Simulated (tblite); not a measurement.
**GFN2-xTB run of NO2 (nitrogen dioxide)**

We compute the response to a field of NO2 (nitrogen dioxide). 

The calculation is run with tblite 0.8.0.

11 further runs of the same task are left out: 11 set aside as unsound or not needed.

### 1 The structure to begin with

NO2: 3 atoms, total charge 0, spin state doublet. SMILES: `[O]N=O`. The shape is that of a PBE0-D4/def2-TZVP optimisation.

Bond lengths: O1–N2 1.183 Å, N2–O3 1.183 Å. Angles: O1–N2–O3 134.8°.

### 2 The polarisability at GFN2-xTB

File molecule.xyz:

```xyz
3
nitrogen dioxide
O      0.209760    -1.082190     0.000620
N     -0.265470    -0.009110    -0.145890
O      0.055690     1.091300     0.145270
```

File calc.py:

```python
import json
import numpy as np
from tblite.interface import Calculator
from tblite.library import ffi
from tblite.interface import symbols_to_numbers

symbols = list(map(str, np.loadtxt("molecule.xyz", skiprows=2, usecols=0, dtype=str, ndmin=1)))
numbers = np.array(symbols_to_numbers(symbols))
positions = np.loadtxt("molecule.xyz", skiprows=2, usecols=(1, 2, 3), ndmin=2) / 0.52917721

def dipole(field):
    calc = Calculator("GFN2-xTB", numbers, positions, charge=0, uhf=1)
    calc.set("verbosity", 0)
    calc.set("accuracy", 0.01)
    calc.add("spin-polarization", 1.0)
    calc.add("electric-field", ffi.new("double[3]", list(field)))
    return calc.singlepoint()

F = 0.001  # field step, atomic units
sp = dipole([0.0, 0.0, 0.0])
alpha = np.array([(dipole(F * v).get('dipole') - dipole(-F * v).get('dipole')) / (2 * F) for v in np.eye(3)])
print(f"E = {sp.get('energy'):.8f} Eh")
print("polarizability tensor (bohr^3)")
for row in alpha:
    print("".join(f"{v:12.4f}" for v in row))
w = np.linalg.eigvalsh((alpha + alpha.T) / 2)
print("principal values", np.round(w, 3), " isotropic %.3f" % w.mean())
out = {k: np.asarray(sp.get(k)).tolist() for k in ("energy", "gradient", "charges", "dipole", "orbital-energies", "orbital-occupations")}
out.update(symbols=symbols, positions=(positions * 0.529177210903).tolist(), alpha=alpha.tolist())
json.dump(out, open("results.json", "w"))
```

Command:

```console
$ python calc.py
```

Q: Predict the results. Wanted: total energy; dipole moment; HOMO energy; LUMO energy; largest force on an atom; mean static polarisability.

**Answer.** As computed:

Level: GFN2-xTB.

| quantity | value |
| --- | --- |
| total energy | -10.91065 Eh |
| dipole moment | 0.92 D |
| HOMO energy (as the program lists it) | -10.79 eV |
| LUMO energy (as the program lists it) | -9.32 eV |
| largest force on an atom | 0.658 eV/Å |
| mean static polarisability | 9.7 bohr³ |

**Reading.** The largest force is 0.66 eV/Å: the shape isn't a stationary point for this species at this level. Experiment gives 0.32 D for the dipole moment (NIST CCCBDB), so the computed value is 0.60 D (188 %) too high. Experiment gives 19.6 bohr³ for the mean polarisability (NIST CCCBDB), so the computed value is 9.9 bohr³ (51 %) too low.

**Sources of the measured values.**

NIST CCCBDB quotes, for the gas: dipole moment 0.32 D; mean polarisability 19.64 bohr³.

Timing: the tblite run behind this (3 atoms in its input) took 0.12 s of wall time on one thread of Intel Xeon 6975P-C (Granite Rapids). The host was shared with other jobs.
